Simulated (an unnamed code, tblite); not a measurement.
# How well does each level of theory give the band gap of chalcopyrite ZnSiP2?

Reference value: 2.1 eV (measured, temperature not stated, no zero-point or thermal correction, single crystal, optical, our sources range from 2.07 to 2.30; as tabulated in Martinez et al. (2015), arXiv:1506.05371).

```csv
level (code),value (eV),cell (Å³/atom),difference (eV)
IPEA1-xTB (tblite),2.97,19.33,+0.87
LDA (unnamed code),1.13 (direct),19.01,-0.97
PBE (unnamed code),1.36 (direct),19.34,-0.74
PBE-D4 (unnamed code),1.28 (direct),18.68,-0.82
r²SCAN (unnamed code),1.56 (direct),18.92,-0.54
r²SCAN+rVV10 (unnamed code),1.49 (direct),18.77,-0.61
```

Leaving aside IPEA1-xTB (doubt noted below): Of the ranked levels r²SCAN (-0.54 eV) comes nearest. Farthest off among them: LDA (-0.97 eV). Every level misses the reference by more than 0.3 eV. All 5 levels lie below the reference.

Density-functional gaps are differences of (generalised) Kohn–Sham levels of a static lattice; semilocal ones lie below quasiparticle gaps as a rule. Measured gaps hold zero-point and thermal shifts unless a correction is named.  IPEA1-xTB: the gap is read on the k mesh or supercell of the run alone and can be too large. IPEA1-xTB: this parameter set was refitted to ionisation energies, not structures. Values are at the level's own equilibrium cell; LDA at the measured cell (atoms relaxed with PBEsol). Cutoffs differ between the levels. The unnamed code's density-functional and Hartree–Fock values are scalar-relativistic unless marked +SOC, with PAW data made under PBE.

Differences are worked out from the printed values.

The unnamed code is a first-principles code.
